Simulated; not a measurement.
Q: Ta (bcc (W type), Im-3m) is relaxed with DFT-r²SCAN with PAW potentials. What lattice parameters of the conventional cell result?

A: a = 3.305 Å.

Measured, for comparison: a (Å) 3.299 [static lattice; 0 K; as given in Daniel Mejia-Rodriguez, S. B. Trickey, Physical review. B. (2018), arXiv:1807.09216] against 3.305. The calculation is for a static lattice.

Symmetry was held in the r²SCAN relaxation. The run is not spin-polarised. Spin–orbit coupling is left out wherever it is not named.

Potentials: the later of the program's two PAW sets.
